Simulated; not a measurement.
Results of r²SCAN (plane waves, PAW) for zinc-blende CuBr.

Numerical settings: plane-wave cutoff 560 eV, 10×10×10 k mesh, Fermi–Dirac smearing 0.01 eV, no spin polarisation, scalar-relativistic PAW data made under PBE.

Computed points:

| V (Å³/atom) | E − E_lowest (meV/atom) | P (GPa) |
|---|---|---|
| 21.258 | 14.21 | 3.58 |
| 21.711 | 6.04 | 2.24 |
| 22.163 | 1.44 | 1.05 |
| 22.615 | 0.00 | -0.01 |
| 23.068 | 1.36 | -0.94 |
| 23.520 | 5.20 | -1.76 |
| 23.972 | 11.22 | -2.49 |

Estimate the bulk modulus and its pressure derivative from these points.

V0 = 22.613 Å³/atom, B0 = 49.5 GPa, B′ = 5.1 (fit to the energies at full precision).

Measured, for comparison: bulk modulus 36.6 GPa (temperature not stated, not corrected to a static lattice; as tabulated in Gopakumar et al. (2017), arXiv:1612.07068); equilibrium volume per atom 22.86 Å³/atom (low temperature, extrapolated to low temperature; as tabulated in arXiv:1206.3780). Computed (rounded) less measured: bulk modulus +35 %, equilibrium volume per atom -1.1 %.

Computed values are for the static lattice.
